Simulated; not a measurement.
SiNi in space group Pnma (No. 62; Ni on 4c, Si on 4c), the unnamed program at the PBEsol level (PAW), all energies at zero smearing, with the estimated change up to a 700 eV cutoff added, with one set of potentials and settings (totals compare only within such a set). Cell of 8 atoms (4 Ni, 4 Si): -25710.606 eV.

```csv
element,reference phase,E (eV/atom)
Ni,"Fm-3m, 1 atoms in the cell, spin-polarised",-5804.9762
Si,"Fd-3m, 2 atoms in the cell",-621.4920
```

Formation energy per atom, worked out: (-25710.606 − 4×(-5804.9762) − 4×(-621.4920))/8 = -0.592 eV/atom (-57 kJ per mol of atoms), at 0 K, without zero-point energy or fitted corrections.

Measured, for comparison: ΔH_f (eV/atom) -0.44 [room temperature; 298 K; as given in Amanda Wang, Ryan Kingsbury, Matthew McDermott et al., Scientific Reports (2021), doi:10.1038/s41598-021-94550-5] against -0.59. The calculation is for a static lattice.

The PBEsol relaxation kept the symmetry of its start. The workflow began spin-polarised and lost its moments. The references are the lowest solids computed at this level, not always the standard phases.

Potentials: the later of the program's two PAW sets.
